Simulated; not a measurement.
**AlH2− (singlet): PBE, r2SCAN, B97M-V over a scan of the scale of all distances, 6-31++G****

How well do these functionals follow the top wave-function level for AlH2− (singlet) over a scan of the scale of all distances?

The runs use an electronic-structure code, Gaussian basis; 6-31++G**, all electrons in the functionals.

Plan: PBE, r2SCAN, B97M-V, at 0.872; 1.000; 1.120; 1.307; 1.482; 1.778; 1.983; 2.376.

17 further runs of the same task are left out: 1 for a mislabelled method, 12 that didn't finish, 4 set aside as unsound or not needed.

## Step 1: The geometry

The geometry derives from a PBE0/def2-TZVPD stationary point (not a proven minimum). All distances are scaled together.

3 atoms, charge -1, spin multiplicity 1.

Atoms are counted from 1 here; the program's logs count them from 0.

Bond lengths: Al1–H2 1.697 Å, Al1–H3 1.697 Å. Angles: H2–Al1–H3 93.2°.

No dispersion term is added; B97M-V holds VV10 nonlocal correlation.

The geometry shown and the zero of energy belong to the point 1.000. The yardstick, FCI, and other wave-function levels (R restricted, U unrestricted, valence and pair active spaces) come from earlier runs.

## Step 2: PBE, 0.872

in.yaml reads:

```yaml
crystal:
  periodic: [false, false, false]
  atoms:
    - {symbol: Al, position_ang: [0.000000, -0.070674, 0.000000]}
    - {symbol: H, position_ang: [0.000000, 0.945938, -1.075072]}
    - {symbol: H, position_ang: [0.000000, 0.945939, 1.075072]}
basis:
  gaussian: {orbitals: "6-31++G**"}
total_charge: -1
magnetization: {spin_polarized: true, initial_magnetization: 0}
hamiltonian: {xc: {name: PBE}}
output: {orbitals: {seedname: orbitals}}
```

Command:

```sh
$ dft run in.yaml --threads 1 --pin off --events-out ev --progress --plain --max-ram 2393MiB
```

Output, shortened:

```text
Functional definition: PBE
  name "PBE"
  cite "Perdew, Burke & Ernzerhof, Phys. Rev. Lett. 77, 3865 (1996) doi:10.1103/PhysRevLett.77.3865"
  parent pbe
[...]
353 factors; their error is unknown
[...]
mean field -6623.60198188 eV, -243.4128831954 hartree, gradient 7.0e-6 eV, S^2 0.029827; 8 other end points of the search recorded, 0 dependent functions left out
reference -6623.60201201 eV, -243.4128843028 hartree; 8, 8 occupied and 27, 27 virtual orbitals, 353 factors
Total energy: -6623.60201201 eV, -243.4128843028 hartree
```

Run time: 3 s. Hardware: 1 thread of Arm Neoverse V1, shared host.

From the report: ⟨S²⟩ of the determinant 0.030 (pure singlet: 0.00).

## Step 3: PBE, 1.000

in.yaml reads:

```yaml
crystal:
  periodic: [false, false, false]
  atoms:
    - {symbol: Al, position_ang: [0.000000, -0.081048, 0.000000]}
    - {symbol: H, position_ang: [0.000000, 1.084792, -1.232881]}
    - {symbol: H, position_ang: [0.000000, 1.084792, 1.232880]}
basis:
  gaussian: {orbitals: "6-31++G**"}
total_charge: -1
magnetization: {spin_polarized: true, initial_magnetization: 0}
hamiltonian: {xc: {name: PBE}}
output: {orbitals: {seedname: orbitals}}
```

The command is unchanged.

Output, shortened:

```text
Functional definition: PBE
  name "PBE"
  cite "Perdew, Burke & Ernzerhof, Phys. Rev. Lett. 77, 3865 (1996) doi:10.1103/PhysRevLett.77.3865"
  parent pbe
[...]
353 factors; their error is unknown
[...]
mean field -6624.20008989 eV, -243.4348632594 hartree, gradient 7.3e-6 eV, S^2 0.000000; 4 other end points of the search recorded, 0 dependent functions left out
reference -6624.20012137 eV, -243.4348644163 hartree; 8, 8 occupied and 27, 27 virtual orbitals, 353 factors
Total energy: -6624.20012137 eV, -243.4348644163 hartree
```

It took 1.6 s on 1 thread of Arm Neoverse V1, shared host.

From the report: ⟨S²⟩ of the determinant 0.000 (pure singlet: 0.00).

## Step 4: PBE, 1.120

in.yaml reads:

```yaml
crystal:
  periodic: [false, false, false]
  atoms:
    - {symbol: Al, position_ang: [0.000000, -0.090774, 0.000000]}
    - {symbol: H, position_ang: [0.000000, 1.214967, -1.380827]}
    - {symbol: H, position_ang: [0.000000, 1.214968, 1.380826]}
basis:
  gaussian: {orbitals: "6-31++G**"}
total_charge: -1
magnetization: {spin_polarized: true, initial_magnetization: 0}
hamiltonian: {xc: {name: PBE}}
output: {orbitals: {seedname: orbitals}}
```

Same command.

Output, shortened:

```text
Functional definition: PBE
  name "PBE"
  cite "Perdew, Burke & Ernzerhof, Phys. Rev. Lett. 77, 3865 (1996) doi:10.1103/PhysRevLett.77.3865"
  parent pbe
[...]
353 factors; their error is unknown
[...]
mean field -6624.02477035 eV, -243.4284203852 hartree, gradient 1.3e-5 eV, S^2 0.000000; 1 other end points of the search recorded, 0 dependent functions left out
reference -6624.02480404 eV, -243.4284216232 hartree; 8, 8 occupied and 27, 27 virtual orbitals, 353 factors
Total energy: -6624.02480404 eV, -243.4284216232 hartree
```

Run time: 0.81 s. Hardware: 1 thread of Arm Neoverse V1, shared host.

From the report: ⟨S²⟩ of the determinant 0.000 (pure singlet: 0.00).

From 1.000: +4.0 kcal/mol.

## Step 5: PBE, 1.307

in.yaml reads:

```yaml
crystal:
  periodic: [false, false, false]
  atoms:
    - {symbol: Al, position_ang: [0.000000, -0.105930, 0.000000]}
    - {symbol: H, position_ang: [0.000000, 1.417823, -1.611375]}
    - {symbol: H, position_ang: [0.000000, 1.417824, 1.611374]}
basis:
  gaussian: {orbitals: "6-31++G**"}
total_charge: -1
magnetization: {spin_polarized: true, initial_magnetization: 0}
hamiltonian: {xc: {name: PBE}}
output: {orbitals: {seedname: orbitals}}
```

The command is unchanged.

Output, shortened:

```text
Functional definition: PBE
  name "PBE"
  cite "Perdew, Burke & Ernzerhof, Phys. Rev. Lett. 77, 3865 (1996) doi:10.1103/PhysRevLett.77.3865"
  parent pbe
[...]
353 factors; their error is unknown
[...]
mean field -6623.28986616 eV, -243.4014131541 hartree, gradient 3.4e-5 eV, S^2 0.000000; 1 other end points of the search recorded, 0 dependent functions left out
reference -6623.28990269 eV, -243.4014144969 hartree; 8, 8 occupied and 27, 27 virtual orbitals, 353 factors
Total energy: -6623.28990269 eV, -243.4014144969 hartree
```

Wall time 0.66 s (1 thread of Arm Neoverse V1, shared host).

From the report: ⟨S²⟩ of the determinant 0.000 (pure singlet: 0.00).

From 1.000: +21.0 kcal/mol.

## Step 6: PBE, 1.482

in.yaml reads:

```yaml
crystal:
  periodic: [false, false, false]
  atoms:
    - {symbol: Al, position_ang: [0.000000, -0.120114, 0.000000]}
    - {symbol: H, position_ang: [0.000000, 1.607661, -1.827129]}
    - {symbol: H, position_ang: [0.000000, 1.607662, 1.827128]}
basis:
  gaussian: {orbitals: "6-31++G**"}
total_charge: -1
hamiltonian: {xc: {name: PBE}}
output: {orbitals: {seedname: orbitals}}
```

Same command.

Output, shortened:

```text
Functional definition: PBE
  name "PBE"
  cite "Perdew, Burke & Ernzerhof, Phys. Rev. Lett. 77, 3865 (1996) doi:10.1103/PhysRevLett.77.3865"
  parent pbe
[...]
353 factors; their error is unknown
[...]
mean field -6622.52357420 eV, -243.3732524440 hartree, gradient 2.6e-5 eV, S^2 0.000000; 0 other end points of the search recorded, 0 dependent functions left out
reference -6622.52361225 eV, -243.3732538426 hartree; 8, 8 occupied and 27, 27 virtual orbitals, 353 factors
Total energy: -6622.52361225 eV, -243.3732538426 hartree
```

Run time: 0.39 s. Hardware: 1 thread of Arm Neoverse V1, shared host.

From 1.000: +38.7 kcal/mol.

## Step 7: PBE, 1.778

in.yaml reads:

```yaml
crystal:
  periodic: [false, false, false]
  atoms:
    - {symbol: Al, position_ang: [0.000000, -0.144104, 0.000000]}
    - {symbol: H, position_ang: [0.000000, 1.928760, -2.192062]}
    - {symbol: H, position_ang: [0.000000, 1.928761, 2.192061]}
basis:
  gaussian: {orbitals: "6-31++G**"}
total_charge: -1
magnetization: {spin_polarized: true, initial_magnetization: 0}
hamiltonian: {xc: {name: PBE}}
output: {orbitals: {seedname: orbitals}}
```

Same command.

Output, shortened:

```text
Functional definition: PBE
  name "PBE"
  cite "Perdew, Burke & Ernzerhof, Phys. Rev. Lett. 77, 3865 (1996) doi:10.1103/PhysRevLett.77.3865"
  parent pbe
[...]
353 factors; their error is unknown
[...]
mean field -6621.39899804 eV, -243.3319250326 hartree, gradient 6.8e-6 eV, S^2 0.000000; 10 other end points of the search recorded, 0 dependent functions left out
reference -6621.39903727 eV, -243.3319264741 hartree; 8, 8 occupied and 27, 27 virtual orbitals, 353 factors
Total energy: -6621.39903727 eV, -243.3319264741 hartree
```

Wall time 2.3 s (1 thread of Arm Neoverse V1, shared host).

From the report: ⟨S²⟩ of the determinant 0.000 (pure singlet: 0.00).

From 1.000: +64.6 kcal/mol.

## Step 8: PBE, 1.983

in.yaml reads:

```yaml
crystal:
  periodic: [false, false, false]
  atoms:
    - {symbol: Al, position_ang: [0.000000, -0.160719, 0.000000]}
    - {symbol: H, position_ang: [0.000000, 2.151142, -2.444803]}
    - {symbol: H, position_ang: [0.000000, 2.151143, 2.444801]}
basis:
  gaussian: {orbitals: "6-31++G**"}
total_charge: -1
magnetization: {spin_polarized: true, initial_magnetization: 0}
hamiltonian: {xc: {name: PBE}}
output: {orbitals: {seedname: orbitals}}
```

Same command.

Output, shortened:

```text
Functional definition: PBE
  name "PBE"
  cite "Perdew, Burke & Ernzerhof, Phys. Rev. Lett. 77, 3865 (1996) doi:10.1103/PhysRevLett.77.3865"
  parent pbe
[...]
353 factors; their error is unknown
[...]
mean field -6620.78885280 eV, -243.3095026085 hartree, gradient 5.8e-6 eV, S^2 0.000000; 13 other end points of the search recorded, 0 dependent functions left out
reference -6620.78889270 eV, -243.3095040748 hartree; 8, 8 occupied and 27, 27 virtual orbitals, 353 factors
Total energy: -6620.78889270 eV, -243.3095040748 hartree
```

It took 4.7 s on 1 thread of Arm Neoverse V1, shared host.

From the report: ⟨S²⟩ of the determinant 0.000 (pure singlet: 0.00).

From 1.000: +78.7 kcal/mol.

## Step 9: PBE, 2.376

in.yaml reads:

```yaml
crystal:
  periodic: [false, false, false]
  atoms:
    - {symbol: Al, position_ang: [0.000000, -0.192571, 0.000000]}
    - {symbol: H, position_ang: [0.000000, 2.577465, -2.929325]}
    - {symbol: H, position_ang: [0.000000, 2.577467, 2.929323]}
basis:
  gaussian: {orbitals: "6-31++G**"}
total_charge: -1
magnetization: {spin_polarized: true, initial_magnetization: 0}
hamiltonian: {xc: {name: PBE}}
output: {orbitals: {seedname: orbitals}}
```

Launched as before.

Output, shortened:

```text
Functional definition: PBE
  name "PBE"
  cite "Perdew, Burke & Ernzerhof, Phys. Rev. Lett. 77, 3865 (1996) doi:10.1103/PhysRevLett.77.3865"
  parent pbe
[...]
353 factors; their error is unknown
[...]
mean field -6620.10378703 eV, -243.2843269057 hartree, gradient 7.2e-6 eV, S^2 0.676366; 19 other end points of the search recorded, 0 dependent functions left out
reference -6620.10383538 eV, -243.2843286827 hartree; 8, 8 occupied and 27, 27 virtual orbitals, 353 factors
Total energy: -6620.10383538 eV, -243.2843286827 hartree
```

It took 6 s on 1 thread of Arm Neoverse V1, shared host.

From the report: ⟨S²⟩ of the determinant 0.676 (pure singlet: 0.00). The determinant is far from a pure spin state, so its energy mixes those of several spin states (harmless only where they are near-degenerate, as at dissociation).

From 1.000: +94.5 kcal/mol.

## Step 10: r2SCAN, 0.872

in.yaml reads:

```yaml
crystal:
  periodic: [false, false, false]
  atoms:
    - {symbol: Al, position_ang: [0.000000, -0.070674, 0.000000]}
    - {symbol: H, position_ang: [0.000000, 0.945938, -1.075072]}
    - {symbol: H, position_ang: [0.000000, 0.945939, 1.075072]}
basis:
  gaussian: {orbitals: "6-31++G**"}
total_charge: -1
magnetization: {spin_polarized: true, initial_magnetization: 0}
hamiltonian: {xc: {name: r2SCAN}}
```

Launched as before.

Output, shortened:

```text
Functional definition: r2SCAN
  name "r2SCAN"
  cite "Furness, Kaplan, Ning, Perdew & Sun, J. Phys. Chem. Lett. 11, 8208 (2020) doi:10.1021/acs.jpclett.0c02405"
  cite "Furness, Kaplan, Ning, Perdew & Sun, J. Phys. Chem. Lett. 11, 9248 (2020) doi:10.1021/acs.jpclett.0c03077"
  parent r2scan
[...]
353 factors; their error is unknown
[...]
mean field -6626.69561678 eV, -243.5265721810 hartree, gradient 1.5e-5 eV, S^2 0.323561; 8 other end points of the search recorded, 0 dependent functions left out
reference -6626.69564513 eV, -243.5265732229 hartree; 8, 8 occupied and 27, 27 virtual orbitals, 353 factors
Total energy: -6626.69564513 eV, -243.5265732229 hartree
```

Run time: 5.5 s. Hardware: 1 thread of Arm Neoverse V1, shared host.

From the report: ⟨S²⟩ of the determinant 0.324 (pure singlet: 0.00).

## Step 11: r2SCAN, 1.000

in.yaml reads:

```yaml
crystal:
  periodic: [false, false, false]
  atoms:
    - {symbol: Al, position_ang: [0.000000, -0.081048, 0.000000]}
    - {symbol: H, position_ang: [0.000000, 1.084792, -1.232881]}
    - {symbol: H, position_ang: [0.000000, 1.084792, 1.232880]}
basis:
  gaussian: {orbitals: "6-31++G**"}
total_charge: -1
magnetization: {spin_polarized: true, initial_magnetization: 0}
hamiltonian: {xc: {name: r2SCAN}}
output: {forces: true}
```

Launched as before.

Output:

```text
Functional definition: r2SCAN
  name "r2SCAN"
  cite "Furness, Kaplan, Ning, Perdew & Sun, J. Phys. Chem. Lett. 11, 8208 (2020) doi:10.1021/acs.jpclett.0c02405"
  cite "Furness, Kaplan, Ning, Perdew & Sun, J. Phys. Chem. Lett. 11, 9248 (2020) doi:10.1021/acs.jpclett.0c03077"
  parent r2scan
  parameter k0 = 0.174
  parameter k1 = 0.065
  parameter a1 = 4.9479
  exchange = r2scan_x(k0 = k0, k1 = k1, a1 = a1)
  correlation = r2scan_c
353 factors; their error is unknown
mean field evaluation 1: about -6626.9156 eV, gradient 6.2e0 eV
mean field evaluation 2: about -6627.0981 eV, gradient 3.6e0 eV
mean field evaluation 4: about -6627.2362 eV, gradient 6.1e-2 eV
mean field evaluation 8: about -6627.2002 eV, gradient 2.9e-3 eV
mean field evaluation 16: about -6627.2089 eV, gradient 2.0e-1 eV
mean field evaluation 32: about -6627.2002 eV, gradient 3.3e-5 eV
mean field -6627.20963275 eV, -243.5454619197 hartree, gradient 2.3e-5 eV, S^2 0.181836; 8 other end points of the search recorded, 0 dependent functions left out
the calculation of the forces begins
reference -6627.20966141 eV, -243.5454629728 hartree; 8, 8 occupied and 27, 27 virtual orbitals, 353 factors
Total energy: -6627.20966141 eV, -243.5454629728 hartree
Atom 0 at     0.000000    -0.081048     0.000000 Å, force    -0.000000     0.112860    -0.000000 eV/Å
Atom 1 at     0.000000     1.084792    -1.232881 Å, force     0.000000    -0.056430    -0.037648 eV/Å
Atom 2 at     0.000000     1.084792     1.232880 Å, force     0.000000    -0.056430     0.037648 eV/Å
Dipole moment:     0.000000     0.121830    -0.000000 e Å
```

It took 6 s on 1 thread of Arm Neoverse V1, shared host.

From the report: ⟨S²⟩ of the determinant 0.182 (pure singlet: 0.00).

## Step 12: r2SCAN, 1.120

in.yaml reads:

```yaml
crystal:
  periodic: [false, false, false]
  atoms:
    - {symbol: Al, position_ang: [0.000000, -0.090774, 0.000000]}
    - {symbol: H, position_ang: [0.000000, 1.214967, -1.380827]}
    - {symbol: H, position_ang: [0.000000, 1.214968, 1.380826]}
basis:
  gaussian: {orbitals: "6-31++G**"}
total_charge: -1
magnetization: {spin_polarized: true, initial_magnetization: 0}
hamiltonian: {xc: {name: r2SCAN}}
output: {forces: true}
```

The command is unchanged.

Output, shortened:

```text
Functional definition: r2SCAN
  name "r2SCAN"
  cite "Furness, Kaplan, Ning, Perdew & Sun, J. Phys. Chem. Lett. 11, 8208 (2020) doi:10.1021/acs.jpclett.0c02405"
  cite "Furness, Kaplan, Ning, Perdew & Sun, J. Phys. Chem. Lett. 11, 9248 (2020) doi:10.1021/acs.jpclett.0c03077"
  parent r2scan
[...]
353 factors; their error is unknown
[...]
reference -6626.96527008 eV, -243.5364817571 hartree; 8, 8 occupied and 27, 27 virtual orbitals, 353 factors
Total energy: -6626.96527008 eV, -243.5364817571 hartree
Atom 0 at     0.000000    -0.090774     0.000000 Å, force    -0.000000     1.354426    -0.000000 eV/Å
Atom 1 at     0.000000     1.214967    -1.380827 Å, force     0.000000    -0.677213     0.760771 eV/Å
Atom 2 at     0.000000     1.214968     1.380826 Å, force    -0.000000    -0.677213    -0.760771 eV/Å
Dipole moment:     0.000000    -0.175073     0.000000 e Å
```

Wall time 7.5 s (1 thread of Arm Neoverse V1, shared host).

From the report: ⟨S²⟩ of the determinant 0.010 (pure singlet: 0.00).

From 1.000: +5.6 kcal/mol.

(Continued in part 2 of 3.)
